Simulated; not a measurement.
**BC (doublet): from Hartree-Fock to the top rungs at distance B1–C2 = 1.191 Å, cc-pVDZ**

Aim: climb from Hartree-Fock through coupled cluster and multireference methods for BC (doublet) at one geometry and basis, and see what each rung misses.

Computed with an electronic-structure code, Gaussian basis. Level: cc-pVDZ, core rule «outside noble gas», up to 2 orbitals frozen.

To be run: UHF; CCSD(T) on ROHF; CCSD(T) on UHF; BCCD(T) on ROHF; CISD; CCSDT(Q) on ROHF; CCSDT(Q) on UHF; CASSCF and MRCISD+Q, 3 electrons in 3 orbitals; CASSCF and NEVPT2, 3 electrons in 3 orbitals; CASSCF and MRCISD+Q, 7 electrons in 8 orbitals; CASSCF and NEVPT2, 7 electrons in 8 orbitals; Full CI; Full CI in the symmetry of the determinant.

29 further runs of the same task are left out: 3 for a known fault of the program, 19 that didn't finish, 7 set aside as unsound or not needed.

### 1 What is computed

The geometry derives from a PBE0/def2-TZVP stationary point (not a proven minimum). One bond is set to the value named and the two fragments are kept rigid.

2 atoms, charge 0, spin multiplicity 2.

Atoms are counted from 1 here; the program's logs count them from 0.

Bond lengths: B1–C2 1.191 Å.

In the tables R marks a restricted open-shell determinant and U an unrestricted one; 'valence' is the active space of 7 electrons in 8 orbitals; 'pair' is the active space of 3 electrons in 3 orbitals; energies count from the table's Hartree-Fock row.

### 2 UHF

Input file in.yaml:

```yaml
crystal:
  periodic: [false, false, false]
  atoms:
    - {symbol: B, position_ang: [0.000000, 0.000000, 0.000000]}
    - {symbol: C, position_ang: [0.000000, 0.000000, 1.191000]}
basis:
  gaussian: {orbitals: cc-pVDZ}
magnetization: {spin_polarized: true, initial_magnetization: 1}
hamiltonian: {xc: hf}
output: {orbitals: {seedname: orbitals}}
```

On the command line:

```
$ dft run in.yaml --threads 1 --pin off --events-out ev --progress --plain --max-ram 2393MiB
```

Standard output:

```text
Functional definition: HF
  name "HF"
  cite "Fock, Z. Phys. 61, 126 (1930) doi:10.1007/BF01340294"
  parent pbe
  exchange = exact_x
  correlation = 0
266 factors; integrals over basis functions are off by at most 1.2e-3 eV
mean field evaluation 1: about -1690.2649 eV, gradient 1.2e1 eV
mean field evaluation 2: about -1690.2676 eV, gradient 1.2e1 eV
mean field evaluation 4: about -1691.3345 eV, gradient 1.8e0 eV
mean field evaluation 8: about -1691.3769 eV, gradient 4.1e-1 eV
mean field evaluation 16: about -1694.1627 eV, gradient 1.8e-5 eV
mean field evaluation 32: about -1692.8782 eV, gradient 3.6e0 eV
mean field evaluation 64: about -1691.2268 eV, gradient 1.2e0 eV
mean field -1694.16274498 eV, -62.2593325331 hartree, gradient 1.8e-5 eV, S^2 1.855718; 1 other end points of the search recorded, 0 dependent functions left out
reference -1694.16274498 eV, -62.2593325331 hartree; 6, 5 occupied and 22, 23 virtual orbitals, 266 factors
Total energy: -1694.16274498 eV, -62.2593325331 hartree
```

Wall time 0.62 s (1 thread of Arm Neoverse V2, shared host).

From the report: ⟨S²⟩ of the determinant 1.856 (pure doublet: 0.75). The determinant is far from a pure spin state, so its energy mixes those of several spin states (harmless only where they are near-degenerate, as at dissociation).

### 3 CCSD(T) on ROHF

Input file in.yaml:

```yaml
crystal:
  periodic: [false, false, false]
  atoms:
    - {symbol: B, position_ang: [0.000000, 0.000000, 0.000000]}
    - {symbol: C, position_ang: [0.000000, 0.000000, 1.191000]}
basis:
  gaussian: {orbitals: cc-pVDZ}
magnetization: {spin_polarized: false, initial_magnetization: 1}
correlation: {method: ccsd_t, electrons: outside_noble_gas}
```

Same command.

Standard output, shortened:

```text
Functional definition: HF
  name "HF"
  cite "Fock, Z. Phys. 61, 126 (1930) doi:10.1007/BF01340294"
  parent pbe
[...]
266 factors; integrals over basis functions are off by at most 1.2e-3 eV
[...]
mean field -1691.55909363 eV, -62.1636501109 hartree, gradient 3.2e-6 eV, S^2 0.750000; 25 other end points of the search recorded, 0 dependent functions left out
[...]
determinant -1691.55909363 eV, -62.1636501109 hartree, with singles and doubles -1695.97379580 eV, -62.3258874232 hartree
determinant -1691.54171660 eV, -62.1630115168 hartree, with singles and doubles -1695.93568148 eV, -62.3244867481 hartree
determinant -1691.32068396 eV, -62.1548887172 hartree, with singles and doubles -1697.53707791 eV, -62.3833369811 hartree
determinant -1691.32068396 eV, -62.1548887172 hartree, with singles and doubles -1697.53707818 eV, -62.3833369913 hartree
[...]
determinant -1691.32068396 eV, -62.1548887172 hartree, with singles and doubles -1697.63405218 eV, -62.3869007198 hartree
determinant -1691.26921558 eV, -62.1529972891 hartree, with singles and doubles -1697.54231267 eV, -62.3835293552 hartree
determinant -1691.22487461 eV, -62.1513677887 hartree, with singles and doubles -1697.74772467 eV, -62.3910781067 hartree
unrestricted determinant -1694.16274498 eV, -62.2593325331 hartree, S^2 1.8557
2 core orbitals not correlated: weight in the atoms' cores, before any rotation towards them, 1.000 or more for the frozen orbitals, at most 0.000 for the correlated occupied ones
reference -1691.32068396 eV, -62.1548887172 hartree; 4, 3 occupied and 22, 23 virtual orbitals, 266 factors
second order -5.39440898 eV of doubles, -0.04351914 eV of singles
cycle   1  -6.31335112 eV  change    3.8e-6 eV  update   2.9e-6
perturbative correction -0.55886107 eV, -0.0205377655 hartree
WARN: these amplitudes may be one of several solutions (largest doubles amplitude 0.33, level shift 0.29 eV)
Total energy: -1698.19289614 eV, -62.4074378568 hartree
```

Run time: 1.7 s. Hardware: 1 thread of Arm Neoverse V2, shared host.

From the report: correlation -6.8722 eV; T1 0.140; largest double amplitude 0.33. The report flags that the cluster equations may have other roots.

### 4 CCSD(T) on UHF

in.yaml: that of step 3 with these lines changed.

```diff
@@ -7,3 +7,3 @@
   gaussian: {orbitals: cc-pVDZ}
-magnetization: {spin_polarized: false, initial_magnetization: 1}
+magnetization: {spin_polarized: true, initial_magnetization: 1}
 correlation: {method: ccsd_t, electrons: outside_noble_gas}
```

The command is unchanged.

Standard output, shortened:

```text
Functional definition: HF
  name "HF"
  cite "Fock, Z. Phys. 61, 126 (1930) doi:10.1007/BF01340294"
  parent pbe
[...]
266 factors; integrals over basis functions are off by at most 1.2e-3 eV
[...]
mean field -1694.16274498 eV, -62.2593325331 hartree, gradient 2.7e-6 eV, S^2 1.855717; 14 other end points of the search recorded, 0 dependent functions left out
determinant -1694.16274498 eV, -62.2593325331 hartree, with singles and doubles -1697.84995285 eV, -62.3948349231 hartree
determinant -1693.73101465 eV, -62.2434667364 hartree, with singles and doubles -1697.64128394 eV, -62.3871664822 hartree
determinant -1693.02030926 eV, -62.2173487948 hartree, with singles and doubles -1697.02618445 eV, -62.3645619928 hartree
determinant -1692.95461543 eV, -62.2149345913 hartree, with singles and doubles -1696.82896962 eV, -62.3573144814 hartree
[...]
determinant -1691.51886968 eV, -62.1621719082 hartree, with singles and doubles -1696.39316983 eV, -62.3412991346 hartree
determinant -1694.16274498 eV, -62.2593325331 hartree, with singles and doubles -1697.87881664 eV, -62.3958956479 hartree
determinant -1693.73101465 eV, -62.2434667364 hartree, with singles and doubles -1697.69031207 eV, -62.3889682326 hartree
determinant -1691.38486908 eV, -62.1572474767 hartree, with singles and doubles -1697.54396008 eV, -62.3835898964 hartree
2 core orbitals not correlated: weight in the atoms' cores, before any rotation towards them, 1.000 or more for the frozen orbitals, at most 0.000 for the correlated occupied ones
reference -1694.16274498 eV, -62.2593325331 hartree; 4, 3 occupied and 22, 23 virtual orbitals, 266 factors
second order -2.90315863 eV of doubles, -0.00000000 eV of singles
cycle   1  -3.71607230 eV  change   -6.4e-7 eV  update   1.7e-6
perturbative correction -0.15360719 eV, -0.0056449602 hartree
Total energy: -1698.03242447 eV, -62.4015406314 hartree
```

It took 1.3 s on 1 thread of Arm Neoverse V2, shared host.

From the report: ⟨S²⟩ of the determinant 1.856 (pure doublet: 0.75); correlation -3.8697 eV; T1 0.057; largest double amplitude 0.10. The determinant is far from a pure spin state, so its energy mixes those of several spin states (harmless only where they are near-degenerate, as at dissociation).

### 5 BCCD(T) on ROHF

Input file in.yaml:

```yaml
crystal:
  periodic: [false, false, false]
  atoms:
    - {symbol: B, position_ang: [0.000000, 0.000000, 0.000000]}
    - {symbol: C, position_ang: [0.000000, 0.000000, 1.191000]}
basis:
  gaussian: {orbitals: cc-pVDZ}
magnetization: {spin_polarized: false, initial_magnetization: 1}
correlation: {method: bccd_t, electrons: outside_noble_gas}
```

Launched as before.

Standard output, shortened:

```text
Functional definition: HF
  name "HF"
  cite "Fock, Z. Phys. 61, 126 (1930) doi:10.1007/BF01340294"
  parent pbe
[...]
266 factors; integrals over basis functions are off by at most 1.2e-3 eV
[...]
mean field -1691.55909363 eV, -62.1636501109 hartree, gradient 3.2e-6 eV, S^2 0.750000; 25 other end points of the search recorded, 0 dependent functions left out
[...]
determinant -1691.55909363 eV, -62.1636501109 hartree, with singles and doubles -1695.97379580 eV, -62.3258874232 hartree
determinant -1691.54171660 eV, -62.1630115168 hartree, with singles and doubles -1695.93568148 eV, -62.3244867481 hartree
determinant -1691.32068396 eV, -62.1548887172 hartree, with singles and doubles -1697.53707791 eV, -62.3833369811 hartree
determinant -1691.32068396 eV, -62.1548887172 hartree, with singles and doubles -1697.53707818 eV, -62.3833369913 hartree
[...]
determinant -1691.26921558 eV, -62.1529972891 hartree, with singles and doubles -1697.54231267 eV, -62.3835293552 hartree
determinant -1691.22487461 eV, -62.1513677887 hartree, with singles and doubles -1697.74772467 eV, -62.3910781067 hartree
unrestricted determinant -1694.16274498 eV, -62.2593325331 hartree, S^2 1.8557
2 core orbitals not correlated: weight in the atoms' cores, before any rotation towards them, 1.000 or more for the frozen orbitals, at most 0.000 for the correlated occupied ones
reference -1691.32068396 eV, -62.1548887172 hartree; 4, 3 occupied and 22, 23 virtual orbitals, 266 factors
second order -5.39440898 eV of doubles, -0.04351914 eV of singles
cycle   1  -6.16661866 eV  change    1.5e-1 eV  update   1.5e-1
[...]
cycle  22  -6.53520662 eV  change    1.9e-6 eV  update   3.7e-6
perturbative correction -0.19088875 eV, -0.0070150321 hartree
WARN: these amplitudes may be one of several solutions (largest doubles amplitude 0.12, level shift 0.29 eV)
Total energy: -1698.04677933 eV, -62.4020681629 hartree
```

Wall time 2 s (1 thread of Arm Neoverse V2, shared host).

From the report: correlation -6.7261 eV; largest double amplitude 0.12. The report flags that the cluster equations may have other roots.

### 6 CISD

in.yaml: that of step 5 with these lines changed.

```diff
@@ -8,2 +8,2 @@
 magnetization: {spin_polarized: false, initial_magnetization: 1}
-correlation: {method: bccd_t, electrons: outside_noble_gas}
+correlation: {active_space: {ras: {orbitals: [3, 1, 22], electrons: 7, max_holes: 2, max_particles: 2}, fixed_orbitals: true}}
```

Launched as before.

Standard output, shortened:

```text
Functional definition: HF
  name "HF"
  cite "Fock, Z. Phys. 61, 126 (1930) doi:10.1007/BF01340294"
  parent pbe
[...]
266 factors; integrals over basis functions are off by at most 1.2e-3 eV
[...]
mean field -1691.55909363 eV, -62.1636501109 hartree, gradient 3.2e-6 eV, S^2 0.750000; 22 other end points of the search recorded, 0 dependent functions left out
reference -1691.55909363 eV, -62.1636501109 hartree; 6, 5 occupied and 22, 23 virtual orbitals, 266 factors
state -1696.17357502 eV, -62.3332291743 hartree
Total energy: -1696.17357502 eV, -62.3332291743 hartree
```

Run time: 0.69 s. Hardware: 1 thread of Arm Neoverse V2, shared host.

From the report: 6,002 determinants.

### 7 CCSDT(Q) on ROHF

in.yaml: that of step 6 with these lines changed.

```diff
@@ -8,2 +8,2 @@
 magnetization: {spin_polarized: false, initial_magnetization: 1}
-correlation: {active_space: {ras: {orbitals: [3, 1, 22], electrons: 7, max_holes: 2, max_particles: 2}, fixed_orbitals: true}}
+correlation: {method: ccsdt_q, electrons: outside_noble_gas}
```

The command is unchanged.

Standard output, shortened:

```text
Functional definition: HF
  name "HF"
  cite "Fock, Z. Phys. 61, 126 (1930) doi:10.1007/BF01340294"
  parent pbe
[...]
488 factors; integrals over basis functions are off by at most 1.1e-7 eV
[...]
mean field -1691.55910839 eV, -62.1636506533 hartree, gradient 3.2e-6 eV, S^2 0.750000; 25 other end points of the search recorded, 0 dependent functions left out
[...]
determinant -1691.55910839 eV, -62.1636506533 hartree, with singles and doubles -1695.97382175 eV, -62.3258883770 hartree
determinant -1691.54173010 eV, -62.1630120131 hartree, with singles and doubles -1695.93570299 eV, -62.3244875385 hartree
determinant -1691.32069946 eV, -62.1548892868 hartree, with singles and doubles -1697.53710030 eV, -62.3833378040 hartree
determinant -1691.32069946 eV, -62.1548892868 hartree, with singles and doubles -1697.53709680 eV, -62.3833376755 hartree
[...]
determinant -1691.26923139 eV, -62.1529978703 hartree, with singles and doubles -1697.54238968 eV, -62.3835321850 hartree
determinant -1691.22489091 eV, -62.1513683877 hartree, with singles and doubles -1697.74774774 eV, -62.3910789546 hartree
unrestricted determinant -1694.16276580 eV, -62.2593332982 hartree, S^2 1.8557
2 core orbitals not correlated: weight in the atoms' cores, before any rotation towards them, 1.000 or more for the frozen orbitals, at most 0.000 for the correlated occupied ones
reference -1691.32069946 eV, -62.1548892868 hartree; 4, 3 occupied and 22, 23 virtual orbitals, 488 factors
second order -5.39442463 eV of doubles, -0.04351911 eV of singles
cycle   1  -5.42076434 eV  change   -5.6e-2 eV  update   1.8e-1
[...]
cycle  31  -6.80604713 eV  change   -3.8e-7 eV  update   2.9e-7
perturbative correction -0.05295123 eV, -0.0019459220 hartree
WARN: these amplitudes may be one of several solutions (largest doubles amplitude 0.48, level shift 0.29 eV)
Total energy: -1698.17969783 eV, -62.4069528276 hartree
```

Wall time 6 s (1 thread of Arm Neoverse V2, shared host).

From the report: correlation -6.8590 eV; T1 0.100; largest double amplitude 0.48. The report flags that the cluster equations may have other roots.

### 8 CCSDT(Q) on UHF

in.yaml: that of step 7 with these lines changed.

```diff
@@ -7,3 +7,3 @@
   gaussian: {orbitals: cc-pVDZ}
-magnetization: {spin_polarized: false, initial_magnetization: 1}
+magnetization: {spin_polarized: true, initial_magnetization: 1}
 correlation: {method: ccsdt_q, electrons: outside_noble_gas}
```

Same command.

Standard output, shortened:

```text
Functional definition: HF
  name "HF"
  cite "Fock, Z. Phys. 61, 126 (1930) doi:10.1007/BF01340294"
  parent pbe
[...]
488 factors; integrals over basis functions are off by at most 1.1e-7 eV
[...]
mean field -1694.16276580 eV, -62.2593332982 hartree, gradient 2.7e-6 eV, S^2 1.855717; 14 other end points of the search recorded, 0 dependent functions left out
determinant -1694.16276580 eV, -62.2593332982 hartree, with singles and doubles -1697.84997520 eV, -62.3948357445 hartree
determinant -1693.73103950 eV, -62.2434676494 hartree, with singles and doubles -1697.64130797 eV, -62.3871673653 hartree
determinant -1693.02033247 eV, -62.2173496478 hartree, with singles and doubles -1697.02620957 eV, -62.3645629162 hartree
determinant -1692.95463384 eV, -62.2149352678 hartree, with singles and doubles -1696.82899479 eV, -62.3573154065 hartree
[...]
determinant -1691.51889105 eV, -62.1621726934 hartree, with singles and doubles -1696.39319179 eV, -62.3412999416 hartree
determinant -1694.16276580 eV, -62.2593332982 hartree, with singles and doubles -1697.87883794 eV, -62.3958964307 hartree
determinant -1693.73103950 eV, -62.2434676494 hartree, with singles and doubles -1697.69033607 eV, -62.3889691148 hartree
determinant -1691.38488455 eV, -62.1572480454 hartree, with singles and doubles -1697.54398020 eV, -62.3835906358 hartree
2 core orbitals not correlated: weight in the atoms' cores, before any rotation towards them, 1.000 or more for the frozen orbitals, at most 0.000 for the correlated occupied ones
reference -1694.16276580 eV, -62.2593332982 hartree; 4, 3 occupied and 22, 23 virtual orbitals, 488 factors
second order -2.90316338 eV of doubles, -0.00000000 eV of singles
cycle   1  -3.32071066 eV  change   -4.2e-1 eV  update   7.0e-2
[...]
cycle  42  -3.96730302 eV  change   -2.9e-7 eV  update   1.4e-7
perturbative correction -0.03242070 eV, -0.0011914387 hartree
Total energy: -1698.16248951 eV, -62.4063204337 hartree
```

Run time: 5.5 s. Hardware: 1 thread of Arm Neoverse V2, shared host.

From the report: ⟨S²⟩ of the determinant 1.856 (pure doublet: 0.75); correlation -3.9997 eV; T1 0.086; largest double amplitude 0.33. The determinant is far from a pure spin state, so its energy mixes those of several spin states (harmless only where they are near-degenerate, as at dissociation).

### 9 CASSCF and MRCISD+Q, 3 electrons in 3 orbitals

Input file in.yaml:

```yaml
crystal:
  periodic: [false, false, false]
  atoms:
    - {symbol: B, position_ang: [0.000000, 0.000000, 0.000000]}
    - {symbol: C, position_ang: [0.000000, 0.000000, 1.191000]}
basis:
  gaussian: {orbitals: cc-pVDZ}
magnetization: {spin_polarized: false, initial_magnetization: 1}
correlation: {method: fic_mrcisd_q, electrons: outside_noble_gas, active_space: {window: {electrons: 3, orbitals: 3}}}
```

The command is unchanged.

Standard output, shortened:

```text
Functional definition: HF
  name "HF"
  cite "Fock, Z. Phys. 61, 126 (1930) doi:10.1007/BF01340294"
  parent pbe
[...]
266 factors; integrals over basis functions are off by at most 1.2e-3 eV
[...]
mean field -1691.55909363 eV, -62.1636501109 hartree, gradient 3.2e-6 eV, S^2 0.750000; 22 other end points of the search recorded, 0 dependent functions left out
reference -1691.32068396 eV, -62.1548887172 hartree; 6, 5 occupied and 22, 23 virtual orbitals, 266 factors
state -1693.82384337 eV, -62.2468781288 hartree
contracted CI cycle   1: correlation 0.00000000 eV, 0.0000000000 hartree, residual 1.53e1 eV
contracted CI cycle   2: correlation -3.74420229 eV, -0.1375968961 hartree, residual 2.37e0 eV
contracted CI cycle   3: correlation -3.86825060 eV, -0.1421555876 hartree, residual 7.63e-1 eV
contracted CI cycle   4: correlation -3.88062602 eV, -0.1426103759 hartree, residual 2.56e-1 eV
contracted CI cycle   5: correlation -3.88194650 eV, -0.1426589027 hartree, residual 7.29e-2 eV
contracted CI cycle   6: correlation -3.88205395 eV, -0.1426628512 hartree, residual 1.80e-2 eV
contracted CI cycle   7: correlation -3.88206071 eV, -0.1426630997 hartree, residual 5.12e-3 eV
contracted CI cycle   8: correlation -3.88206133 eV, -0.1426631227 hartree, residual 1.92e-3 eV
contracted CI cycle   9: correlation -3.88206144 eV, -0.1426631265 hartree, residual 1.04e-3 eV
contracted CI cycle  10: correlation -3.88206147 eV, -0.1426631278 hartree, residual 6.01e-4 eV
state -1693.82384337 eV, -62.2468781288 hartree; corrected -1698.06200609 eV, -62.4026277359 hartree
Total energy: -1698.06200609 eV, -62.4026277359 hartree
```

It took 0.86 s on 1 thread of Arm Neoverse V2, shared host.

From the report: 5 determinants; active occupations 1.37, 1.00, 0.63.

### 10 CASSCF and NEVPT2, 3 electrons in 3 orbitals

in.yaml: that of step 9 with these lines changed.

```diff
@@ -8,2 +8,2 @@
 magnetization: {spin_polarized: false, initial_magnetization: 1}
-correlation: {method: fic_mrcisd_q, electrons: outside_noble_gas, active_space: {window: {electrons: 3, orbitals: 3}}}
+correlation: {method: sc_nevpt2, electrons: outside_noble_gas, active_space: {window: {electrons: 3, orbitals: 3}}}
```

Same command.

Standard output, shortened:

```text
Functional definition: HF
  name "HF"
  cite "Fock, Z. Phys. 61, 126 (1930) doi:10.1007/BF01340294"
  parent pbe
[...]
266 factors; integrals over basis functions are off by at most 1.2e-3 eV
[...]
mean field -1691.55909363 eV, -62.1636501109 hartree, gradient 3.2e-6 eV, S^2 0.750000; 22 other end points of the search recorded, 0 dependent functions left out
reference -1691.32068396 eV, -62.1548887172 hartree; 6, 5 occupied and 22, 23 virtual orbitals, 266 factors
state -1693.82384337 eV, -62.2468781288 hartree
state -1693.82384337 eV, -62.2468781288 hartree; corrected -1697.19608792 eV, -62.3708058301 hartree
Total energy: -1697.19608792 eV, -62.3708058301 hartree
```

It took 1.1 s on 1 thread of Arm Neoverse V2, shared host.

From the report: 5 determinants; active occupations 1.37, 1.00, 0.63.

### 11 CASSCF and MRCISD+Q, 7 electrons in 8 orbitals

Input file in.yaml:

```yaml
crystal:
  periodic: [false, false, false]
  atoms:
    - {symbol: B, position_ang: [0.000000, 0.000000, 0.000000]}
    - {symbol: C, position_ang: [0.000000, 0.000000, 1.191000]}
basis:
  gaussian: {orbitals: cc-pVDZ}
magnetization: {spin_polarized: false, initial_magnetization: 1}
correlation: {method: fic_mrcisd_q, electrons: outside_noble_gas, active_space: {window: {electrons: 7, orbitals: 8}, shells: [{species: B, l: s, shell: 2}, {species: B, l: p, shell: 2}, {species: C, l: s, shell: 2}, {species: C, l: p, shell: 2}]}}
```

Launched as before.

Standard output, shortened:

```text
Functional definition: HF
  name "HF"
  cite "Fock, Z. Phys. 61, 126 (1930) doi:10.1007/BF01340294"
  parent pbe
[...]
488 factors; integrals over basis functions are off by at most 1.1e-7 eV
[...]
mean field -1691.55910839 eV, -62.1636506533 hartree, gradient 3.2e-6 eV, S^2 0.750000; 22 other end points of the search recorded, 0 dependent functions left out
reference -1691.55910839 eV, -62.1636506533 hartree; 6, 5 occupied and 22, 23 virtual orbitals, 488 factors
state -1695.88685295 eV, -62.3226923325 hartree
contracted CI cycle   1: correlation 0.00000000 eV, 0.0000000000 hartree, residual 1.20e1 eV
contracted CI cycle   2: correlation -2.13355708 eV, -0.0784067763 hartree, residual 2.20e0 eV
contracted CI cycle   3: correlation -2.19822990 eV, -0.0807834590 hartree, residual 4.26e-1 eV
contracted CI cycle   4: correlation -2.20091244 eV, -0.0808820405 hartree, residual 1.12e-1 eV
contracted CI cycle   5: correlation -2.20108385 eV, -0.0808883395 hartree, residual 3.21e-2 eV
contracted CI cycle   6: correlation -2.20109757 eV, -0.0808888438 hartree, residual 8.04e-3 eV
contracted CI cycle   7: correlation -2.20109848 eV, -0.0808888770 hartree, residual 2.03e-3 eV
contracted CI cycle   8: correlation -2.20109853 eV, -0.0808888792 hartree, residual 4.86e-4 eV
state -1695.88685295 eV, -62.3226923325 hartree; corrected -1698.17394918 eV, -62.4067415688 hartree
Total energy: -1698.17394918 eV, -62.4067415688 hartree
Checks for a lower state left out: starts, orbital_swaps
```

Wall time 3 s (1 thread of Arm Neoverse V2, shared host).

From the report: 980 determinants; active occupations 1.98, 1.93, 1.52, 0.98, 0.47, 0.08, 0.03, 0.01.

[end of part 1 of 2]
